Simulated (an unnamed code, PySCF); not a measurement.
Molecule: CHO, charge 0, multiplicity 2. SMILES: [CH]=O
Coordinates optimised at B3LYP-D3(BJ)/def2-TZVP (unnamed code):
```xyz
3

C      0.0497     0.5837    -0.0011
O      0.0741    -0.5878    -0.0009
H     -0.8911     1.2003     0.0145
```
Charge 0, spin multiplicity 2.

B3LYP/6-311+G** beside other levels, property by property. Terms: 6-311+G** with 5d; atomisation electronic, to ground-state atoms; non-relativistic; 6-31G* and kin with 6d, 5d where marked; each state is the SCF solution reached for its charge and spin; frozen cores in correlated levels; no spin-orbit coupling; no dispersion term unless named; UHF or UKS for open shells. CBS(X,Y): correlation extrapolated as X^-3; Hartree-Fock from the larger set. Ab initio and DFT rows: single points at B3LYP-D3(BJ) geometries (unnamed code), with unscaled harmonic terms from B3LYP/6-31G* at its own minima, enthalpies of formation by atomisation with measured atoms. A UHF reference is markedly spin-contaminated in at least one set, which strains HF and MP2.

Measured values: CCCBDB table in ASE; G2/97 table in ASE (Curtiss et al.); they hold spin-orbit and core effects, anharmonicity. Coupled cluster (unnamed code) is a level with limits of its own, used here on species with T1 under 0.025 (0.045 for open shells) and stable references: CCSD(T)/CBS(aug-cc-pVTZ,aug-cc-pVQZ).

```csv
property,B3LYP/6-311+G** (unnamed code),B3LYP/STO-3G (unnamed code),MP2/6-31G* (unnamed code),M06-2X/def2-TZVPD (PySCF),to compare with
vertical ionisation energy to the singlet (eV),9.73,7.89,8.54,9.58,9.31 measured
enthalpy of formation at 298 K (kcal/mol),11.6,7.7,24.6,10.6,10.0 measured
atomisation energy (kcal/mol),277.3,281.2,264.3,278.3,278.1 coupled cluster
```

As the rows show:
- vertical ionisation energy to the singlet: B3LYP/6-311+G** lies 0.42 eV above the measured value.
- enthalpy of formation at 298 K: B3LYP/6-311+G** lies 1.6 kcal/mol above the measured value.
- atomisation energy: B3LYP/6-311+G** lies 0.8 kcal/mol below coupled cluster.

The properties are those with a value to compare with, at most eight drawn at random. No case is left out for the size of its miss. Left out are saddle points of the reference geometry, anions that the best level run finds unbound, excited spin states, species near biochemistry, cases with under five habitual levels, runs that failed or whose electronic state is in doubt, and table entries that another table contradicts.
